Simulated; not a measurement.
**H₃O₂ (doublet): correlated methods under varied settings at distance O1–H3 along a hydrogen transfer = 1.110 Å**

Aim: run H₃O₂ (doublet) at one geometry under a spread of methods and options, and see what each costs and gives.

Computed with an electronic-structure code, Gaussian basis. Level: the settings change from run to run.

17 further runs of the same task are left out: 2 for a mislabelled method, 13 that didn't finish, 2 set aside as unsound or not needed.

## Step 1: What is computed

The geometry derives from fragments relaxed apart (PBE0/def2-TZVP) and kept rigid, so it is no stationary point. A hydrogen atom is moved between rigid fragments.

5 atoms, charge 0, spin multiplicity 2.

Atoms are counted from 1 here; the program's logs count them from 0.

Bond lengths: O1–H2 0.960 Å, O1–H3 1.110 Å, H3–O4 1.102 Å, O4–H5 0.973 Å. Angles: H2–O1–H3 105.1°, O1–H3–O4 180.0°, H3–O4–H5 105.0°.

## Step 2: MP2 on UHF/6-31G*

Input file in.yaml:

```yaml
crystal:
  periodic: [false, false, false]
  atoms:
    - {symbol: O, position_ang: [-1.106188, 0.000385, 0.000000]}
    - {symbol: H, position_ang: [-1.355498, 0.926961, 0.000000]}
    - {symbol: H, position_ang: [0.003812, 0.000385, 0.000000]}
    - {symbol: O, position_ang: [1.105812, 0.000385, 0.000000]}
    - {symbol: H, position_ang: [1.357670, -0.939565, 0.000000]}
basis:
  gaussian: {orbitals: "6-31G*", fitting: {mean_field: def2-universal-jkfit}}
magnetization: {spin_polarized: true, initial_magnetization: 1}
correlation: {method: mp2, electrons: valence}
output: {forces: true}
```

On the command line:

```sh
$ dft run in.yaml --threads 1 --pin off --events-out ev --progress --plain --max-ram 2393MiB
```

The log of the run:

```text
Functional definition: HF
  name "HF"
  cite "Fock, Z. Phys. 61, 126 (1930) doi:10.1007/BF01340294"
  parent pbe
  exchange = exact_x
  correlation = 0
208 factors; integrals over basis functions are off by at most 2.3e-2 eV
mean field evaluation 1: about -4116.2805 eV, gradient 2.0e1 eV
mean field evaluation 2: about -4117.7498 eV, gradient 8.3e0 eV
mean field evaluation 4: about -4118.0480 eV, gradient 7.2e-1 eV
mean field evaluation 8: about -4117.2230 eV, gradient 6.6e0 eV
mean field evaluation 16: about -4118.0556 eV, gradient 1.2e-6 eV
mean field -4118.05563325 eV, -151.3357532036 hartree, gradient 1.2e-6 eV, S^2 0.791974; 2 other end points of the search recorded, 0 dependent functions left out
2 core orbitals not correlated: weight in the atoms' cores, before any rotation towards them, 1.000 or more for the frozen orbitals, at most 0.000 for the correlated occupied ones
reference -4118.05563325 eV, -151.3357532036 hartree; 8, 7 occupied and 26, 27 virtual orbitals, 208 factors
second order -9.53125363 eV of doubles, -0.00000000 eV of singles
the calculation of the forces begins
Total energy: -4127.58688688 eV, -151.6860203140 hartree
Atom 0 at    -1.106188     0.000385     0.000000 Å, force    -1.453765    -1.246874     0.000000 eV/Å
Atom 1 at    -1.355498     0.926961     0.000000 Å, force     0.048657     0.985917    -0.000000 eV/Å
Atom 2 at     0.003812     0.000385     0.000000 Å, force    -0.062936    -0.016244     0.000000 eV/Å
Atom 3 at     1.105812     0.000385     0.000000 Å, force     1.715022     0.563500    -0.000000 eV/Å
Atom 4 at     1.357670    -0.939565     0.000000 Å, force    -0.246978    -0.286299     0.000000 eV/Å
Dipole moment:    -0.002961    -0.002204    -0.000000 e Å
```

Wall time 0.27 s (1 thread of Arm Neoverse V1, shared host).

From the report: ⟨S²⟩ of the determinant 0.792 (pure doublet: 0.75).

## Step 3: HF/STO-3G

in.yaml: that of step 2 with these lines changed.

```diff
@@ -9,5 +9,5 @@
 basis:
-  gaussian: {orbitals: "6-31G*", fitting: {mean_field: def2-universal-jkfit}}
-magnetization: {spin_polarized: true, initial_magnetization: 1}
-correlation: {method: mp2, electrons: valence}
-output: {forces: true}
+  gaussian: {orbitals: STO-3G}
+magnetization: {spin_polarized: false, initial_magnetization: 1}
+hamiltonian: {xc: hf}
+output: {forces: true, orbitals: {seedname: orbitals}}
```

Same command.

The log of the run, cut to the lines that bear on the results:

```text
Functional definition: HF
  name "HF"
  cite "Fock, Z. Phys. 61, 126 (1930) doi:10.1007/BF01340294"
  parent pbe
[...]
178 factors; integrals over basis functions are off by at most 2.6e-5 eV
[...]
mean field -4061.90508032 eV, -149.2722584435 hartree, gradient 4.1e-6 eV, S^2 0.750000; 0 other end points of the search recorded, 0 dependent functions left out
[...]
reference -4061.90508032 eV, -149.2722584435 hartree; 10, 9 occupied and 3, 4 virtual orbitals, 178 factors
Total energy: -4061.90508032 eV, -149.2722584435 hartree
Atom 0 at    -1.106188     0.000385     0.000000 Å, force    -2.083661    -2.979139    -0.000000 eV/Å
Atom 1 at    -1.355498     0.926961     0.000000 Å, force    -0.207119     2.616410     0.000000 eV/Å
Atom 2 at     0.003812     0.000385     0.000000 Å, force     1.506081    -0.228077     0.000000 eV/Å
Atom 3 at     1.105812     0.000385     0.000000 Å, force     1.004906     2.124710    -0.000000 eV/Å
Atom 4 at     1.357670    -0.939565     0.000000 Å, force    -0.220208    -1.533905     0.000000 eV/Å
Dipole moment:    -0.077110     0.010052    -0.000000 e Å
```

Run time: 0.12 s. Hardware: 1 thread of Arm Neoverse V1, shared host.

## Step 4: CISD/cc-pVDZ

in.yaml: that of step 3 with these lines changed.

```diff
@@ -9,5 +9,5 @@
 basis:
-  gaussian: {orbitals: STO-3G}
+  gaussian: {orbitals: cc-pVDZ}
 magnetization: {spin_polarized: false, initial_magnetization: 1}
-hamiltonian: {xc: hf}
-output: {forces: true, orbitals: {seedname: orbitals}}
+correlation: {active_space: {ras: {orbitals: [7, 1, 33], electrons: 15, max_holes: 2, max_particles: 2}, fixed_orbitals: true}}
+scf: {lower_state_search: off}
```

The command is unchanged.

The log of the run:

```text
Functional definition: HF
  name "HF"
  cite "Fock, Z. Phys. 61, 126 (1930) doi:10.1007/BF01340294"
  parent pbe
  exchange = exact_x
  correlation = 0
these checks for a lower state are left out or cut short: stability, starts, cluster_reference, orbital_swaps, neighbouring_geometries, increment
389 factors; integrals over basis functions are off by at most 1.5e-3 eV
mean field evaluation 1: about -4116.9743 eV, gradient 2.6e1 eV
mean field evaluation 2: about -4116.9952 eV, gradient 2.6e1 eV
mean field evaluation 4: about -4118.3832 eV, gradient 1.8e0 eV
mean field evaluation 8: about -4118.3989 eV, gradient 1.4e-1 eV
mean field evaluation 16: about -4118.4068 eV, gradient 7.5e-2 eV
mean field -4118.40702678 eV, -151.3486666778 hartree, gradient 2.6e-6 eV, S^2 0.750000; 0 other end points of the search recorded, 0 dependent functions left out
reference -4118.40702678 eV, -151.3486666778 hartree; 10, 9 occupied and 33, 34 virtual orbitals, 389 factors
state -4128.80425127 eV, -151.7307576300 hartree
Total energy: -4128.80425127 eV, -151.7307576300 hartree
Checks for a lower state left out: stability, starts, cluster_reference, orbital_swaps, neighbouring_geometries, increment
```

It took 5.5 s on 1 thread of Arm Neoverse V1, shared host.

From the report: 71,607 determinants.

## Step 5: HF/6-31G*

in.yaml: that of step 4 with these lines changed.

```diff
@@ -9,5 +9,5 @@
 basis:
-  gaussian: {orbitals: cc-pVDZ}
+  gaussian: {orbitals: "6-31G*"}
 magnetization: {spin_polarized: false, initial_magnetization: 1}
-correlation: {active_space: {ras: {orbitals: [7, 1, 33], electrons: 15, max_holes: 2, max_particles: 2}, fixed_orbitals: true}}
-scf: {lower_state_search: off}
+hamiltonian: {xc: hf}
+output: {orbitals: {seedname: orbitals}}
```

The command is unchanged.

The log of the run:

```text
Functional definition: HF
  name "HF"
  cite "Fock, Z. Phys. 61, 126 (1930) doi:10.1007/BF01340294"
  parent pbe
  exchange = exact_x
  correlation = 0
346 factors; integrals over basis functions are off by at most 6.8e-4 eV
mean field evaluation 1: about -4116.2197 eV, gradient 2.6e1 eV
mean field evaluation 2: about -4116.2225 eV, gradient 2.6e1 eV
mean field evaluation 4: about -4117.5732 eV, gradient 1.7e0 eV
mean field evaluation 8: about -4117.5858 eV, gradient 2.0e-1 eV
mean field evaluation 16: about -4117.5935 eV, gradient 5.8e-4 eV
mean field evaluation 32: about -4117.4943 eV, gradient 9.4e-2 eV
mean field evaluation 64: about -4111.9082 eV, gradient 5.1e1 eV
mean field evaluation 96: about -4117.4626 eV, gradient 1.4e0 eV
mean field evaluation 128: about -4117.5686 eV, gradient 1.7e0 eV
mean field -4117.59350017 eV, -151.3187701262 hartree, gradient 1.5e-5 eV, S^2 0.750000; 2 other end points of the search recorded, 0 dependent functions left out
reference -4117.59350017 eV, -151.3187701262 hartree; 10, 9 occupied and 26, 27 virtual orbitals, 346 factors
Total energy: -4117.59350017 eV, -151.3187701262 hartree
```

It took 0.3 s on 1 thread of Arm Neoverse V1, shared host.

## Step 6: CCSD on UHF/cc-pVDZ

in.yaml: that of step 5 with these lines changed.

```diff
@@ -9,5 +9,6 @@
 basis:
-  gaussian: {orbitals: "6-31G*"}
-magnetization: {spin_polarized: false, initial_magnetization: 1}
-hamiltonian: {xc: hf}
-output: {orbitals: {seedname: orbitals}}
+  gaussian: {orbitals: cc-pVDZ}
+magnetization: {spin_polarized: true, initial_magnetization: 1}
+correlation: {method: ccsd, electrons: outside_noble_gas, diis_vectors: 12}
+accuracy: high
+scf: {lower_state_search: full}
```

The command is unchanged.

The log of the run, cut to the lines that bear on the results:

```text
Functional definition: HF
  name "HF"
  cite "Fock, Z. Phys. 61, 126 (1930) doi:10.1007/BF01340294"
  parent pbe
[...]
847 factors; integrals over basis functions are off by at most 3.3e-9 eV
[...]
mean field -4118.86673679 eV, -151.3655607088 hartree, gradient 2.8e-8 eV, S^2 0.790461; 12 other end points of the search recorded, 0 dependent functions left out
determinant -4118.86673679 eV, -151.3655607088 hartree, with singles and doubles -4129.76094771 eV, -151.7659155759 hartree
determinant -4118.44696250 eV, -151.3501342881 hartree, with singles and doubles -4129.03735359 eV, -151.7393239825 hartree
determinant -4118.40195216 eV, -151.3484801886 hartree, with singles and doubles -4129.00194366 eV, -151.7380226913 hartree
determinant -4117.66924696 eV, -151.3215537695 hartree, with singles and doubles -4129.15779508 eV, -151.7437501254 hartree
determinant -4116.34929661 eV, -151.2730464887 hartree, with singles and doubles -4128.03097273 eV, -151.7023401678 hartree
2 core orbitals not correlated: weight in the atoms' cores, before any rotation towards them, 1.000 or more for the frozen orbitals, at most 0.000 for the correlated occupied ones
reference -4118.86673679 eV, -151.3655607088 hartree; 8, 7 occupied and 33, 34 virtual orbitals, 847 factors
second order -10.28839963 eV of doubles, -0.00000000 eV of singles
cycle   1  -10.89463595 eV  change   -4.3e-4 eV  update   1.1e-3
[...]
cycle  19  -10.89515518 eV  change  -7.7e-10 eV  update  5.9e-10
Total energy: -4129.76189197 eV, -151.7659502767 hartree
```

Wall time 6.5 s (1 thread of Arm Neoverse V1, shared host).

From the report: ⟨S²⟩ of the determinant 0.790 (pure doublet: 0.75); correlation -10.8952 eV; T1 0.015; largest double amplitude 0.05.

## Step 7: CASSCF(1,2)/6-31G*

Input file in.yaml:

```yaml
crystal:
  periodic: [false, false, false]
  atoms:
    - {symbol: O, position_ang: [-1.106188, 0.000385, 0.000000]}
    - {symbol: H, position_ang: [-1.355498, 0.926961, 0.000000]}
    - {symbol: H, position_ang: [0.003812, 0.000385, 0.000000]}
    - {symbol: O, position_ang: [1.105812, 0.000385, 0.000000]}
    - {symbol: H, position_ang: [1.357670, -0.939565, 0.000000]}
basis:
  gaussian: {orbitals: "6-31G*", fitting: {mean_field: def2-universal-jkfit}}
magnetization: {spin_polarized: false, initial_magnetization: 1}
correlation: {active_space: {window: {electrons: 1, orbitals: 2}}}
scf: {lower_state_search: light}
output: {forces: true}
```

The command is unchanged.

The log of the run, cut to the lines that bear on the results:

```text
Functional definition: HF
  name "HF"
  cite "Fock, Z. Phys. 61, 126 (1930) doi:10.1007/BF01340294"
  parent pbe
[...]
208 factors; integrals over basis functions are off by at most 2.3e-2 eV
[...]
mean field -4117.59158038 eV, -151.3186995753 hartree, gradient 1.1e-6 eV, S^2 0.750000; 9 other end points of the search recorded, 0 dependent functions left out
reference -4117.59158038 eV, -151.3186995753 hartree; 10, 9 occupied and 26, 27 virtual orbitals, 208 factors
state -4117.59158038 eV, -151.3186995753 hartree
[...]
Total energy: -4117.59158038 eV, -151.3186995753 hartree
Atom 0 at    -1.106188     0.000385     0.000000 Å, force    -3.177276     0.043909     0.000000 eV/Å
Atom 1 at    -1.355498     0.926961     0.000000 Å, force     0.278739    -0.094580     0.000000 eV/Å
Atom 2 at     0.003812     0.000385     0.000000 Å, force     3.389486    -0.434083    -0.000000 eV/Å
Atom 3 at     1.105812     0.000385     0.000000 Å, force     0.160301    -0.533249     0.000000 eV/Å
Atom 4 at     1.357670    -0.939565     0.000000 Å, force    -0.651249     1.018002    -0.000000 eV/Å
Dipole moment:    -0.211472     0.009350    -0.000000 e Å
```

Wall time 0.81 s (1 thread of Arm Neoverse V1, shared host).

From the report: 2 determinants; active occupations 1.00, 0.00. With so small a space the active step adds no correlation: the energy is the mean field's.

## Step 8: CCSDT on UHF/6-31G

in.yaml: that of step 7 with these lines changed.

```diff
@@ -9,5 +9,6 @@
 basis:
-  gaussian: {orbitals: "6-31G*", fitting: {mean_field: def2-universal-jkfit}}
-magnetization: {spin_polarized: false, initial_magnetization: 1}
-correlation: {active_space: {window: {electrons: 1, orbitals: 2}}}
+  gaussian: {orbitals: 6-31G}
+magnetization: {spin_polarized: true, initial_magnetization: 1}
+hamiltonian: {pseudopotentials: {relativity: none}}
+correlation: {method: ccsdt, electrons: outside_noble_gas}
 scf: {lower_state_search: light}
```

Same command.

The log of the run, cut to the lines that bear on the results:

```text
Functional definition: HF
  name "HF"
  cite "Fock, Z. Phys. 61, 126 (1930) doi:10.1007/BF01340294"
  parent pbe
[...]
434 factors; integrals over basis functions are off by at most 6.5e-8 eV
[...]
mean field -4116.95036136 eV, -151.2951352108 hartree, gradient 2.1e-6 eV, S^2 0.789946; 4 other end points of the search recorded, 0 dependent functions left out
determinant -4116.95036136 eV, -151.2951352108 hartree, with singles and doubles -4123.79790973 eV, -151.5467779721 hartree
determinant -4115.67912060 eV, -151.2484179744 hartree, with singles and doubles -4123.12418466 eV, -151.5220190324 hartree
determinant -4114.39503601 eV, -151.2012287363 hartree, with singles and doubles -4122.03668796 eV, -151.4820542659 hartree
2 core orbitals not correlated: weight in the atoms' cores, before any rotation towards them, 1.000 or more for the frozen orbitals, at most 0.000 for the correlated occupied ones
reference -4116.95036136 eV, -151.2951352108 hartree; 8, 7 occupied and 14, 15 virtual orbitals, 434 factors
second order -6.42500635 eV of doubles, -0.00000000 eV of singles
cycle   1  -6.52112604 eV  change   -9.6e-2 eV  update   6.9e-2
[...]
cycle  18  -6.93782149 eV  change   -4.1e-7 eV  update   4.2e-7
[...]
Total energy: -4123.88818285 eV, -151.5500954481 hartree
Atom 0 at    -1.106188     0.000385     0.000000 Å, force    -1.973367    -1.438411    -0.000000 eV/Å
Atom 1 at    -1.355498     0.926961     0.000000 Å, force    -0.388064     1.443420     0.000000 eV/Å
Atom 2 at     0.003812     0.000385     0.000000 Å, force     0.020612    -0.019367    -0.000000 eV/Å
Atom 3 at     1.105812     0.000385     0.000000 Å, force     2.149459     0.768124    -0.000000 eV/Å
Atom 4 at     1.357670    -0.939565     0.000000 Å, force     0.191360    -0.753766     0.000000 eV/Å
Dipole moment:    -0.009248    -0.000491    -0.000000 e Å
```

Run time: 22 s. Hardware: 1 thread of Arm Neoverse V1, shared host; peak memory 0.36 GiB.

From the report: ⟨S²⟩ of the determinant 0.790 (pure doublet: 0.75); correlation -6.9378 eV; T1 0.015; largest double amplitude 0.05.

## Step 9: BCCD(T) on ROHF/cc-pVDZ

Input file in.yaml:

```yaml
crystal:
  periodic: [false, false, false]
  atoms:
    - {symbol: O, position_ang: [-1.106188, 0.000385, 0.000000]}
    - {symbol: H, position_ang: [-1.355498, 0.926961, 0.000000]}
    - {symbol: H, position_ang: [0.003812, 0.000385, 0.000000]}
    - {symbol: O, position_ang: [1.105812, 0.000385, 0.000000]}
    - {symbol: H, position_ang: [1.357670, -0.939565, 0.000000]}
basis:
  gaussian: {orbitals: cc-pVDZ, point_charges: [{charge: -1.00, position_ang: [4.019, 0.551, -0.592]}]}
magnetization: {spin_polarized: false, initial_magnetization: 1}
correlation: {method: bccd_t, electrons: all, diis_vectors: 2}
accuracy: high
scf: {lower_state_search: off}
output: {forces: true}
```

Launched as before.

The log of the run, cut to the lines that bear on the results:

```text
Functional definition: HF
  name "HF"
  cite "Fock, Z. Phys. 61, 126 (1930) doi:10.1007/BF01340294"
  parent pbe
[...]
847 factors; integrals over basis functions are off by at most 3.3e-9 eV
[...]
mean field -4118.82995199 eV, -151.3642088923 hartree, gradient 8.5e-8 eV, S^2 0.750000; 0 other end points of the search recorded, 0 dependent functions left out
reference -4118.82995199 eV, -151.3642088923 hartree; 10, 9 occupied and 33, 34 virtual orbitals, 847 factors
second order -10.02733961 eV of doubles, -0.08027214 eV of singles
cycle   1  -10.45868295 eV  change   -3.5e-1 eV  update   6.1e-2
[...]
cycle 260  -10.68115470 eV  change  -5.3e-10 eV  update  9.7e-10
perturbative correction -0.23270527 eV, -0.0085517608 hartree
[...]
Total energy: -4129.74381195 eV, -151.7652858482 hartree
Atom 0 at    -1.106188     0.000385     0.000000 Å, force    -0.737550    -0.525153    -0.046880 eV/Å
Atom 1 at    -1.355498     0.926961     0.000000 Å, force    -0.023863     0.373992    -0.033603 eV/Å
Atom 2 at     0.003812     0.000385     0.000000 Å, force    -4.234868     0.258190     0.151197 eV/Å
Atom 3 at     1.105812     0.000385     0.000000 Å, force     4.504607     0.242380     0.040949 eV/Å
Atom 4 at     1.357670    -0.939565     0.000000 Å, force     0.612351    -0.149231    -0.141640 eV/Å
Dipole moment:     0.815278    -0.077350    -0.005027 e Å
Checks for a lower state left out: starts, cluster_reference, orbital_swaps, neighbouring_geometries, increment
```

Wall time 90 s (1 thread of Arm Neoverse V1, shared host); peak memory 0.38 GiB.

From the report: correlation -10.9139 eV; largest double amplitude 0.03.

## Step 10: The runs in one table

Where basis and cores are those of an earlier UCCSDT(Q)/cc-pVDZ run (-4130.0122 eV), and the state is the same kind, the miss against it is given.

```
                                          level         correlated  functions  energy (eV)  from UCCSDT(Q) (meV)    time
                              MP2 on UHF/6-31G*            valence         36   -4127.5869                        0.27 s
                                      HF/STO-3G                            13   -4061.9051                        0.12 s
                                   CISD/cc-pVDZ  outside noble gas         43   -4128.8043                1207.9   5.5 s
                                      HF/6-31G*                            36   -4117.5935                         0.3 s
                            CCSD on UHF/cc-pVDZ  outside noble gas         43   -4129.7619                 250.3   6.5 s
                             CASSCF(1,2)/6-31G*                            36   -4117.5916                        0.81 s
                             CCSDT on UHF/6-31G  outside noble gas         24   -4123.8882                          22 s
BCCD(T) on ROHF/cc-pVDZ (beside a point charge)                all         43   -4129.7438                          90 s
```

## Step 11: Outcome

```
quantity                                                  value
    runs                                                      8
quickest                                      HF/STO-3G, 0.12 s
 slowest  BCCD(T) on ROHF/cc-pVDZ (beside a point charge), 90 s
```

In words: Total energies in different bases, with other cores or another treatment of relativity can't be set against each other. BCCD(T) on ROHF/cc-pVDZ (beside a point charge) took 750 times as long as HF/STO-3G; the jobs differ in more than the method. Among the correlated runs with a miss given, it spans +250 to +1208 meV.
